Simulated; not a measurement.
**C₃H₄FN: Born-Oppenheimer dynamics**

What does C₃H₄FN do in its first 15 fs with a Langevin thermostat, with the temperature set to 1500 K?

Method: r2SCAN/def2-SVP; program: unnamed code, Gaussian basis.

## 1. The geometry

The structure was relaxed beforehand with PBE0-D4 in a triple-zeta def2 set.

SMILES `CC(F)=C=N`, 9 atoms, charge 0, spin multiplicity 1.

Atoms are counted from 1 here; the program's logs count them from 0.

Bond lengths: C1–C2 1.480 Å, C1–H6 1.090 Å, C1–H7 1.094 Å, C1–H8 1.094 Å, C2–F3 1.354 Å, C2–C4 1.310 Å, C4–N5 1.224 Å, N5–H9 1.022 Å. Angles: C2–C1–H6 110.4°, C2–C1–H7 110.9°, C2–C1–H8 110.4°, H6–C1–H7 108.6°, H6–C1–H8 108.4°, H7–C1–H8 108.1°, C1–C2–F3 115.1°, C1–C2–C4 126.2°, F3–C2–C4 118.6°, C2–C4–N5 173.0°, C4–N5–H9 114.4°.

## 2. Dynamics

Input file in.yaml:

```yaml
crystal:
  periodic: [false, false, false]
  atoms:
    - {symbol: C, position_ang: [0.035570, -1.166510, -0.585002]}
    - {symbol: C, position_ang: [0.565853, 0.083565, 0.003084]}
    - {symbol: F, position_ang: [1.911741, 0.126458, 0.145955]}
    - {symbol: C, position_ang: [-0.140674, 1.111091, 0.405641]}
    - {symbol: N, position_ang: [-0.813595, 2.107090, 0.638103]}
    - {symbol: H, position_ang: [-1.050364, -1.115827, -0.667719]}
    - {symbol: H, position_ang: [0.298505, -2.030041, 0.033276]}
    - {symbol: H, position_ang: [0.452002, -1.323698, -1.584546]}
    - {symbol: H, position_ang: [-1.170439, 2.161672, 1.594207]}
basis:
  gaussian: {orbitals: def2-SVP}
hamiltonian: {xc: {name: r2SCAN}}
md: {timestep: 0.5 fs, n_steps: 30, ensemble: nvt_langevin, temperature: 1500, initial_velocities: maxwell_boltzmann, friction: 0.01, seed: 883}
```

Run with:

```
$ dft run in.yaml --threads 2 --pin off --events-out ev --progress --plain --max-ram 4352MiB
```

The program printed:

```text
Functional definition: r2SCAN
  name "r2SCAN"
  cite "Furness, Kaplan, Ning, Perdew & Sun, J. Phys. Chem. Lett. 11, 8208 (2020) doi:10.1021/acs.jpclett.0c02405"
  cite "Furness, Kaplan, Ning, Perdew & Sun, J. Phys. Chem. Lett. 11, 9248 (2020) doi:10.1021/acs.jpclett.0c03077"
  parent r2scan
  parameter k0 = 0.174
  parameter k1 = 0.065
  parameter a1 = 4.9479
  exchange = r2scan_x(k0 = k0, k1 = k1, a1 = a1)
  correlation = r2scan_c
1026 factors; their error is unknown
mean field evaluation 1: about -7365.2886 eV, gradient 5.2e1 eV
mean field evaluation 2: about -7361.3914 eV, gradient 6.6e1 eV
mean field evaluation 4: about -7371.5879 eV, gradient 3.9e0 eV
mean field evaluation 8: about -7371.6311 eV, gradient 2.0e-1 eV
mean field evaluation 16: about -7371.5710 eV, gradient 1.6e-4 eV
mean field -7371.57101976 eV, -270.9002383461 hartree, gradient 3.1e-5 eV, S^2 0.000000; 0 other end points of the search recorded, 0 dependent functions left out
the calculation of the forces begins
reference -7371.57102722 eV, -270.9002386201 hartree; 19, 19 occupied and 71, 71 virtual orbitals, 1026 factors
md step     0: t =     0.00 fs  T =  1333.3 K  F+E_penalty+E_count = -7371.57101976 eV  E_kin = 1.551120 eV  (29 SCF iters)
these checks for a lower state are left out or cut short: starts, cluster_reference, orbital_swaps, neighbouring_geometries, increment
1026 factors; their error is unknown
mean field -7371.55948974 eV, -270.8998146253 hartree, gradient 9.6e-6 eV, S^2 0.000000; 0 other end points of the search recorded, 0 dependent functions left out
the calculation of the forces begins
reference -7371.55949719 eV, -270.8998148993 hartree; 19, 19 occupied and 71, 71 virtual orbitals, 1026 factors
md step     1: t =     0.50 fs  T =  1338.8 K  F+E_penalty+E_count = -7371.55948974 eV  E_kin = 1.557453 eV  (32 SCF iters)
these checks for a lower state are left out or cut short: starts, cluster_reference, orbital_swaps, neighbouring_geometries, increment
1026 factors; their error is unknown
mean field evaluation 32: about -7371.4962 eV, gradient 9.7e-6 eV
mean field -7371.49617359 eV, -270.8974877997 hartree, gradient 9.7e-6 eV, S^2 0.000000; 0 other end points of the search recorded, 0 dependent functions left out
the calculation of the forces begins
reference -7371.49618105 eV, -270.8974880741 hartree; 19, 19 occupied and 71, 71 virtual orbitals, 1026 factors
md step     2: t =     1.00 fs  T =  1322.9 K  F+E_penalty+E_count = -7371.49617359 eV  E_kin = 1.539013 eV  (32 SCF iters)
[... from here on, the SCF cycles and remarks between the steps are left out ...]
md step     3: t =     1.50 fs  T =  1241.0 K  F+E_penalty+E_count = -7371.39576861 eV  E_kin = 1.443669 eV  (32 SCF iters)
md step     4: t =     2.00 fs  T =  1239.2 K  F+E_penalty+E_count = -7371.27671678 eV  E_kin = 1.441642 eV  (32 SCF iters)
md step     5: t =     2.50 fs  T =  1192.8 K  F+E_penalty+E_count = -7371.15826779 eV  E_kin = 1.387652 eV  (32 SCF iters)
md step     6: t =     3.00 fs  T =  1114.9 K  F+E_penalty+E_count = -7371.05128149 eV  E_kin = 1.296958 eV  (33 SCF iters)
md step     7: t =     3.50 fs  T =  1051.4 K  F+E_penalty+E_count = -7370.95915543 eV  E_kin = 1.223192 eV  (32 SCF iters)
md step     8: t =     4.00 fs  T =  1005.3 K  F+E_penalty+E_count = -7370.88658279 eV  E_kin = 1.169556 eV  (34 SCF iters)
md step     9: t =     4.50 fs  T =   939.5 K  F+E_penalty+E_count = -7370.83238363 eV  E_kin = 1.093001 eV  (33 SCF iters)
md step    10: t =     5.00 fs  T =   927.3 K  F+E_penalty+E_count = -7370.80030905 eV  E_kin = 1.078757 eV  (34 SCF iters)
md step    11: t =     5.50 fs  T =   879.6 K  F+E_penalty+E_count = -7370.77415170 eV  E_kin = 1.023312 eV  (34 SCF iters)
md step    12: t =     6.00 fs  T =   906.8 K  F+E_penalty+E_count = -7370.73930174 eV  E_kin = 1.054909 eV  (33 SCF iters)
md step    13: t =     6.50 fs  T =   881.3 K  F+E_penalty+E_count = -7370.68984779 eV  E_kin = 1.025213 eV  (33 SCF iters)
md step    14: t =     7.00 fs  T =   840.0 K  F+E_penalty+E_count = -7370.61911918 eV  E_kin = 0.977197 eV  (33 SCF iters)
md step    15: t =     7.50 fs  T =   768.1 K  F+E_penalty+E_count = -7370.53703057 eV  E_kin = 0.893570 eV  (33 SCF iters)
md step    16: t =     8.00 fs  T =   722.6 K  F+E_penalty+E_count = -7370.45427416 eV  E_kin = 0.840629 eV  (34 SCF iters)
md step    17: t =     8.50 fs  T =   617.5 K  F+E_penalty+E_count = -7370.38885950 eV  E_kin = 0.718385 eV  (31 SCF iters)
md step    18: t =     9.00 fs  T =   593.4 K  F+E_penalty+E_count = -7370.36378433 eV  E_kin = 0.690303 eV  (34 SCF iters)
md step    19: t =     9.50 fs  T =   563.3 K  F+E_penalty+E_count = -7370.36685899 eV  E_kin = 0.655272 eV  (34 SCF iters)
md step    20: t =    10.00 fs  T =   559.8 K  F+E_penalty+E_count = -7370.37510485 eV  E_kin = 0.651225 eV  (33 SCF iters)
md step    21: t =    10.50 fs  T =   621.8 K  F+E_penalty+E_count = -7370.37306634 eV  E_kin = 0.723314 eV  (34 SCF iters)
md step    22: t =    11.00 fs  T =   654.6 K  F+E_penalty+E_count = -7370.35143181 eV  E_kin = 0.761498 eV  (33 SCF iters)
md step    23: t =    11.50 fs  T =   567.5 K  F+E_penalty+E_count = -7370.30302218 eV  E_kin = 0.660150 eV  (34 SCF iters)
md step    24: t =    12.00 fs  T =   480.3 K  F+E_penalty+E_count = -7370.23532858 eV  E_kin = 0.558805 eV  (34 SCF iters)
md step    25: t =    12.50 fs  T =   462.2 K  F+E_penalty+E_count = -7370.17252288 eV  E_kin = 0.537648 eV  (34 SCF iters)
md step    26: t =    13.00 fs  T =   436.0 K  F+E_penalty+E_count = -7370.13475700 eV  E_kin = 0.507185 eV  (34 SCF iters)
md step    27: t =    13.50 fs  T =   428.0 K  F+E_penalty+E_count = -7370.14873697 eV  E_kin = 0.497889 eV  (34 SCF iters)
md step    28: t =    14.00 fs  T =   456.4 K  F+E_penalty+E_count = -7370.22819477 eV  E_kin = 0.530952 eV  (34 SCF iters)
md step    29: t =    14.50 fs  T =   561.3 K  F+E_penalty+E_count = -7370.35197527 eV  E_kin = 0.652935 eV  (32 SCF iters)
these checks for a lower state are left out or cut short: starts, cluster_reference, orbital_swaps, neighbouring_geometries, increment
1026 factors; their error is unknown
mean field -7370.50161332 eV, -270.8609383840 hartree, gradient 1.2e-5 eV, S^2 0.000000; 0 other end points of the search recorded, 0 dependent functions left out
the calculation of the forces begins
reference -7370.50162081 eV, -270.8609386595 hartree; 19, 19 occupied and 71, 71 virtual orbitals, 1026 factors
1026 factors; their error is unknown
mean field evaluation 256: about -7370.5016 eV, gradient 2.3e-3 eV
mean field -7370.50161332 eV, -270.8609383840 hartree, gradient 1.2e-5 eV, S^2 0.000000; 1 other end points of the search recorded, 0 dependent functions left out
the calculation of the forces begins
reference -7370.50162081 eV, -270.8609386595 hartree; 19, 19 occupied and 71, 71 virtual orbitals, 1026 factors
md step    30: t =    15.00 fs  T =   686.0 K  F+E_penalty+E_count = -7370.50161332 eV  E_kin = 0.798045 eV  (52 SCF iters)
Total energy: -7370.50162081 eV, -270.8609386595 hartree
Atom 0 at    -0.174901    -1.165780    -0.472204 Å, force     0.439722     0.311419     1.815232 eV/Å
Atom 1 at     0.535166     0.092713     0.036360 Å, force     0.243010     0.813477    -0.741019 eV/Å
Atom 2 at     2.014834     0.086568     0.134044 Å, force    -3.786229    -0.141569     0.081926 eV/Å
Atom 3 at    -0.192870     1.202082     0.304414 Å, force     4.226618    -3.805396    -0.827139 eV/Å
Atom 4 at    -0.741003     2.215972     0.635792 Å, force    -3.452669     1.551120     1.888095 eV/Å
Atom 5 at    -1.330380    -1.046137    -0.635374 Å, force     2.145638    -0.255182     0.677391 eV/Å
Atom 6 at     0.191804    -1.954907     0.266836 Å, force    -1.293215     0.430514    -0.392693 eV/Å
Atom 7 at     0.289500    -1.534430    -1.352372 Å, force     0.395699    -0.175179    -1.704189 eV/Å
Atom 8 at    -1.306428     1.944803     1.518320 Å, force     1.081427     1.270797    -0.797603 eV/Å
Dipole moment:    -0.464796    -0.314061     0.166069 e Å
```

It took 73 s on 2 threads of Arm Neoverse V2, shared host.

## 3. Frames and traces

One row in 2; energies are counted from the first frame:

| time (fs) | T (K) | potential (meV) | N5–H9 (Å) |
| --- | --- | --- | --- |
| 0.0 | 1333 | 0.0 | 1.022 |
| 1.0 | 1323 | 74.8 | 1.062 |
| 2.0 | 1239 | 294.3 | 1.098 |
| 3.0 | 1115 | 519.7 | 1.113 |
| 4.0 | 1005 | 684.4 | 1.113 |
| 5.0 | 927 | 770.7 | 1.095 |
| 6.0 | 907 | 831.7 | 1.062 |
| 7.0 | 840 | 951.9 | 1.024 |
| 8.0 | 723 | 1116.7 | 0.996 |
| 9.0 | 593 | 1207.2 | 0.991 |
| 10.0 | 560 | 1195.9 | 1.017 |
| 11.0 | 655 | 1219.6 | 1.059 |
| 12.0 | 480 | 1335.7 | 1.101 |
| 13.0 | 436 | 1436.3 | 1.125 |
| 14.0 | 456 | 1342.8 | 1.115 |
| 15.0 | 686 | 1069.4 | 1.083 |

Positions (Å) and forces (eV/Å) at 15.0 fs:

```xyz
9

C    -0.175   -1.166   -0.472    0.440    0.311    1.815
C     0.535    0.093    0.036    0.243    0.813   -0.741
F     2.015    0.087    0.134   -3.786   -0.142    0.082
C    -0.193    1.202    0.304    4.227   -3.805   -0.827
N    -0.741    2.216    0.636   -3.453    1.551    1.888
H    -1.330   -1.046   -0.635    2.146   -0.255    0.677
H     0.192   -1.955    0.267   -1.293    0.431   -0.393
H     0.289   -1.534   -1.352    0.396   -0.175   -1.704
H    -1.306    1.945    1.518    1.081    1.271   -0.798
```

## 4. Outcome

```
                         quantity                          value
                           length             30 steps of 0.5 fs
temperature, first and last frame                    1333, 686 K
         temperature, second half  mean 574 K, from 428 to 768 K
           swing of the potential                       1436 meV
                   range of N5–H9               0.989 to 1.125 Å
```

In words: From 1333 K at the start the temperature swings between 428 and 1339 K: with 9 atoms it has no steady value yet; starting near a minimum, about half of the kinetic energy flows into the potential. The first value differs from the one set because the log counts other degrees of freedom than the draw of velocities did. N5–H9 swings most, by 0.14 Å; no bond breaks. A run of 15 fs gives no averages.
